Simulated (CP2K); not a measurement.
# C2H3F (SMILES C=CF) at PM3

Aim: the vertical ionisation energy of C2H3F at PM3, from 2 runs. 

The calculation is run with CP2K 2026.2.

3 further runs of the same task are left out: 3 set aside as unsound or not needed.

**The experiment to reproduce.**

NIST CCCBDB quotes, for the gas: dipole moment 1.43 D.

The results are compared with them further down.

**1. The system as given**

C2H3F has 6 atoms, charge 0, and is taken as a singlet. As SMILES, `C=CF`. The coordinates come from a PBE0-D4/def2-TZVP relaxation.

Bond lengths: C1–C2 1.316 Å, C2–F3 1.336 Å, C1–H4 1.082 Å, C1–H5 1.081 Å, C2–H6 1.084 Å. Angles: C1–C2–F3 122.3°, C1–C2–H6 125.7°, F3–C2–H6 112.0°, C2–C1–H4 121.6°, C2–C1–H5 119.2°, H4–C1–H5 119.2°.

**2. A single-point energy at PM3**

Contents of molecule.inp:

```
&GLOBAL
   PROJECT molecule
   RUN_TYPE ENERGY
   PRINT_LEVEL MEDIUM
&END GLOBAL
&FORCE_EVAL
   METHOD QUICKSTEP
   &DFT
      &QS
         METHOD PM3
         EPS_DEFAULT 1.0E-10
         &SE
            &COULOMB
               CUTOFF [angstrom] 50
               RC_RANGE [angstrom] 0
            &END COULOMB
            &EXCHANGE
               CUTOFF [angstrom] 50
               RC_RANGE [angstrom] 0
            &END EXCHANGE
         &END SE
      &END QS
      &POISSON
         PERIODIC NONE
         POISSON_SOLVER ANALYTIC
      &END POISSON
      &SCF
         SCF_GUESS ATOMIC
         EPS_SCF 1.0E-06
         MAX_SCF 30
         &OT
            MINIMIZER DIIS
            PRECONDITIONER FULL_SINGLE_INVERSE
         &END OT
         &OUTER_SCF
            EPS_SCF 1.0E-06
            MAX_SCF 8
         &END OUTER_SCF
      &END SCF
      &PRINT
         &MOMENTS
            PERIODIC F
            REFERENCE COM
            MAX_MOMENT 1
         &END MOMENTS
         &MO_CUBES
            NLUMO 3
            NHOMO -1
            WRITE_CUBE F
         &END MO_CUBES
         &HIRSHFELD OFF
         &END HIRSHFELD
      &END PRINT
   &END DFT
   &SUBSYS
      &CELL
         ABC 18.1 18.2 17.6
         PERIODIC NONE
      &END CELL
      &COORD
         C     -0.536200     0.076400    -0.442800
         C      0.490000    -0.016300     0.376600
         F      0.966200    -1.192400     0.795500
         H     -1.043900    -0.803300    -0.816600
         H     -0.880200     1.054100    -0.749700
         H      1.046100     0.817400     0.790700
      &END COORD
      &TOPOLOGY
         &CENTER_COORDINATES
         &END CENTER_COORDINATES
      &END TOPOLOGY
   &END SUBSYS
&END FORCE_EVAL
```

Command:

```bash
$ OMP_NUM_THREADS=1 cp2k.psmp molecule.inp > molecule.out
```

Output:

```text
CP2K| version string:                                       CP2K version 2026.2
[...]
 GLOBAL| Method name                                                        CP2K
[...]
 GLOBAL| Run type                                                         ENERGY
[...]
                             - Atoms:                                          6
[...]
                             - Spherical basis functions:                     15
[...]
 Number of electrons:                                                         18
[...]
     1 OT DIIS     0.80E-01    0.0     0.39189529       -23.6186394690 -2.36E+01
[...]
     7 OT DIIS     0.80E-01    0.0     0.00000073       -26.5635336125 -6.47E-11
  *** SCF run converged in     7 steps ***
  Core-core repulsion energy [eV]:                            825.90274970457688
  Core Hamiltonian energy [eV]:                             -1188.56376574932233
  Two-electron integral energy [eV]:                         -720.33898734508819
  Electronic energy [eV]:                                   -1548.73325942186648
  Total energy [eV]:                                         -722.83050971728949
  Atomic reference energy [eV]:                               721.61516537707496
  Heat of formation [kcal/mol]:                               -28.02650851028141
[...]
 SE_DIPOLE| Moment [Debye]          0.43207891      -1.22855994       0.38538446
 SE_DIPOLE| Derivative [a.u.]       0.00000000       0.00000000       0.00000000
 *** WARNING in qs_scf_post_se.F:140 :: Printing of MO cube files not ***
 *** implemented for Semi-Empirical method.                           ***
 ENERGY| Total FORCE_EVAL ( QS ) energy [hartree]            -26.563533612537356
[...]
```

Wall time 1.4 s (1 thread of Intel Xeon Platinum 8375C at 2.90GHz (Ice Lake), shared host); peak memory 0.19 GiB.

**3. The doublet cation at the same level**

Contents of gas.inp:

```
&FORCE_EVAL
  METHOD QS
  &DFT
    CHARGE 1
    MULTIPLICITY 2
    UNRESTRICTED_KOHN_SHAM T
    # Quickstep
    &QS
      METHOD PM3
      EPS_DEFAULT 1.0E-10
      &SE
        &COULOMB
          CUTOFF [angstrom] 50
          RC_RANGE [angstrom] 0
        &END COULOMB
        &EXCHANGE
          CUTOFF [angstrom] 50
          RC_RANGE [angstrom] 0
        &END EXCHANGE
      &END SE
    &END QS
    # no periodic images
    &POISSON
      PERIODIC NONE
      POISSON_SOLVER ANALYTIC
    &END POISSON
    &SCF
      SCF_GUESS ATOMIC
      EPS_SCF 1.0E-06
      MAX_SCF 30
      &OT
        MINIMIZER DIIS
        PRECONDITIONER FULL_SINGLE_INVERSE
      &END OT
      &OUTER_SCF
        EPS_SCF 1.0E-06
        MAX_SCF 8
      &END OUTER_SCF
    &END SCF
    &PRINT
      &MOMENTS
        PERIODIC F
        REFERENCE COM
        MAX_MOMENT 1
      &END MOMENTS
      &MO_CUBES
        NLUMO 3
        NHOMO -1
        WRITE_CUBE F
      &END MO_CUBES
      &HIRSHFELD OFF
      &END HIRSHFELD
    &END PRINT
  &END DFT
  &SUBSYS
    &CELL
      ABC 18.1 18.2 17.6
      PERIODIC NONE
    &END CELL
    &COORD
      C     -0.536200     0.076400    -0.442800
      C      0.490000    -0.016300     0.376600
      F      0.966200    -1.192400     0.795500
      H     -1.043900    -0.803300    -0.816600
      H     -0.880200     1.054100    -0.749700
      H      1.046100     0.817400     0.790700
    &END COORD
    &TOPOLOGY
      &CENTER_COORDINATES
      &END CENTER_COORDINATES
    &END TOPOLOGY
  &END SUBSYS
&END FORCE_EVAL
&GLOBAL
  PROJECT gas
  RUN_TYPE ENERGY
  PRINT_LEVEL MEDIUM
&END GLOBAL
```

Command:

```bash
$ OMP_NUM_THREADS=1 cp2k.psmp gas.inp > gas.out
```

Output:

```text
CP2K| version string:                                       CP2K version 2026.2
[...]
 GLOBAL| Method name                                                        CP2K
[...]
 GLOBAL| Run type                                                         ENERGY
[...]
                             - Atoms:                                          6
[...]
                             - Spherical basis functions:                     15
[...]
 Number of electrons:                                                          9
[...]
     1 OT DIIS     0.80E-01    0.0     0.21303977       -23.2739936495 -2.33E+01
[...]
    19 OT DIIS     0.80E-01    0.0     0.00000099       -26.1740514589 -7.67E-10
  *** SCF run converged in    19 steps ***
  Core-core repulsion energy [eV]:                            825.90274970457688
  Core Hamiltonian energy [eV]:                             -1145.69377041109192
  Two-electron integral energy [eV]:                         -784.88228124733496
  Electronic energy [eV]:                                   -1538.13491103475917
  Total energy [eV]:                                         -712.23216133018252
  Atomic reference energy [eV]:                               721.61516537707496
  Heat of formation [kcal/mol]:                               216.37723077379334
[...]
 SE_DIPOLE| Moment [Debye]          1.87624742      -2.94508521       1.59275001
 SE_DIPOLE| Derivative [a.u.]       0.00000000       0.00000000       0.00000000
 *** WARNING in qs_scf_post_se.F:140 :: Printing of MO cube files not ***
 *** implemented for Semi-Empirical method.                           ***
 ENERGY| Total FORCE_EVAL ( QS ) energy [hartree]            -26.174051458929299
[...]
```

It took 2.2 s on 1 thread of Intel Xeon Platinum 8375C at 2.90GHz (Ice Lake), shared host; peak memory 0.19 GiB.

**4. Outcome**

At PM3:

```
                                          quantity           value
                       singlet C2H3F: total energy    -26.56353 Eh
                      singlet C2H3F: dipole moment          1.36 D
                  singlet C2H3F: heat of formation  -28.0 kcal/mol
                      doublet cation: total energy    -26.17405 Eh
                 doublet cation: heat of formation  216.4 kcal/mol
vertical ionisation energy (to the doublet cation)       10.598 eV
```

What this shows: The vertical ionisation energy comes to 10.60 eV (1023 kJ/mol). The measured dipole moment is 1.43 D (NIST CCCBDB); the computed value is 0.07 D (5 %) too low.
